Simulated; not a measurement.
With DFT-PBE+D3(BJ) with PAW potentials, Bi₂Te₃ in the trigonal phase (R-3m; Bi on 6c, Te on 3a, Te on 6c) relaxes to a = 4.387 Å, c = 30.275 Å. Bi has 6 nearest neighbours from 3.07 Å (octahedral); Te on 3a has 6 nearest neighbours from 3.24 Å (octahedral); Te on 6c has 3 nearest neighbours from 3.07 Å (trigonal pyramidal). Against the elements it lies at -0.23 eV/atom, with no fitted shifts.

It is gapped at this level: 0.26 eV (direct). The valence maximum lies at Γ and the conduction minimum at Γ. The screened hybrid HSE06 puts the gap at 0.61 eV. Gap from PBE+D3(BJ) with spin–orbit coupling: about 0.15 eV on the mesh and path. Electrons at the band edge weigh 0.073, 0.073, 0.13 mₑ (principal values). The hole mass is 0.051, 0.051, 0.14 mₑ (principal values).

The bulk modulus is 34.5 GPa. The relaxed-ion elastic constants in GPa are C11 = 74.9, C12 = 18.3, C13 = 27.3, C14 = -18.3, C33 = 49.4, C44 = 34.8. The elastic constants imply a Debye temperature near 176 K. Without the LO–TO term the highest mode at Γ lies at 141 cm⁻¹. Bader charges are Bi +0.68, Te -0.61 to -0.38 e.

Measured, for comparison: a (Å) 4.386 [temperature not stated; as given in Xin Luo, Michael B. Sullivan, Su Ying Quek, Physical Review B (2012), arXiv:1308.1523] against 4.387; c (Å) 30.497 [temperature not stated; as given in Xin Luo, Michael B. Sullivan, Su Ying Quek, Physical Review B (2012), arXiv:1308.1523] against 30.275; B₀ (GPa) 37.0 [temperature not stated; sources disagree; as given in Cormac Toher, Corey Oses, Jose J. Plata et al., Physical Review Materials (2017), arXiv:1611.05714] against 34.5. The calculation is for a static lattice.

The PBE+D3(BJ) relaxation kept the symmetry of its start. The references are the lowest solids computed at this level, not always the standard phases. Spin–orbit coupling is left out wherever it is not named.

Potentials: the later of the program's two PAW sets.
